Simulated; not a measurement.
Question: CoSi2 (fluorite or antifluorite type, Fm-3m) is relaxed with PBEsol (plane waves, PAW). What lattice parameters of the conventional cell result?

Answer: a = 5.313 Å.

Question: Is it a metal or does it have a gap at this level?

Answer: No gap at this level.

Measured, for comparison: a (Å) 5.365 [room temperature; as given in Ganesh Hegde, R. Chris Bowen, Applied Physics Letters (2014), arXiv:1405.1317] against 5.313. The calculation is for a static lattice.

Symmetry was held in the PBEsol relaxation; of distortions, only those at the zone centre were tested. No spin polarisation was allowed.

Potentials: the earlier of the program's two PAW sets. The files were generated under PBE; for other functionals the program regenerates the frozen cores, and for LDA and PBEsol the local potential too.
